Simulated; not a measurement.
# C, first-principles data

C:
```
CELL_PARAMETERS angstrom
      0.00000     1.77728     1.77728
      1.77728     0.00000     1.77728
      1.77728     1.77728     0.00000
ATOMIC_POSITIONS crystal
  C  0.50000 0.50000 0.50000
  C  0.75000 0.75000 0.75000
```

Space group Fd-3m (No. 227), diamond; conventional cell a = b = c = 3.555 Å, α = β = γ = 90.00°.

Method: r²SCAN+D4 (plane waves, PAW). The cell and atoms are relaxed at this level. Other levels are named where they apply.

### Cell and energy

| Quantity | Result |
|---|---|
| Volume per atom | 5.61 Å³ |
| Density | 3.55 g/cm³ |

### Electronic structure

| Property | Result |
|---|---|
| Band gap | 4.37 eV (indirect) |
| Valence-band maximum | at Γ |
| Conduction-band minimum | on the Γ–X line, 72 % of the way from Γ (6 equivalent valleys) |
| Smallest direct gap on the standard path | 5.91 eV |

### Mechanics

| Item | Result |
|---|---|
| Bulk modulus (Birch–Murnaghan fit) | 4550 kbar |
| Pressure derivative B′ | 3.7 |
| Elastic constants (relaxed ions, GPa) | C11 = 1120, C12 = 123, C44 = 593 |
| Mechanical stability | stable (all eigenvalues of C positive) |
| Hill bulk and shear moduli | 455 and 553 GPa |
| Young's modulus | 1180 GPa |
| Poisson's ratio | 0.07 |
| Debye temperature from the elastic constants | 2280 K |

Measured values beside these (the calculation is for a static lattice, so differences also hold thermal and zero-point effects unless the basis says static lattice):

| quantity | measured | r²SCAN+D4 | basis and source |
|---|---|---|---|
| gap (eV) | 5.48 | 4.37 | 0 K or low temperature; as given in arXiv:1206.3780 |
| a (Å) | 3.553 | 3.555 | static lattice; 0 K; static lattice: zero-point anharmonic expansion removed; as given in Daniel Mejia-Rodriguez, S. B. Trickey, Physical review. B. (2018), arXiv:1807.09216 |
| B₀ (GPa) | 455 | 455 | static lattice; 0 K; 0 K value with the zero-point phonon effect removed; as given in Daniel Mejia-Rodriguez, S. B. Trickey, Physical review. B. (2018), arXiv:1807.09216 |
| G_Hill (GPa) | 534 | 553 | temperature not stated; as given in Cormac Toher, Corey Oses, Jose J. Plata et al., Physical Review Materials (2017), arXiv:1611.05714 |
| C11 (GPa) | 1080 | 1120 | 0 K or low temperature; as given in arXiv:2110.11888 |
| C12 (GPa) | 125 | 123 | 0 K or low temperature; as given in arXiv:2110.11888 |
| C44 (GPa) | 579 | 593 | 0 K or low temperature; as given in arXiv:2110.11888 |

Symmetry was held in the r²SCAN+D4 relaxation.

Potentials: the later of the program's two PAW sets.
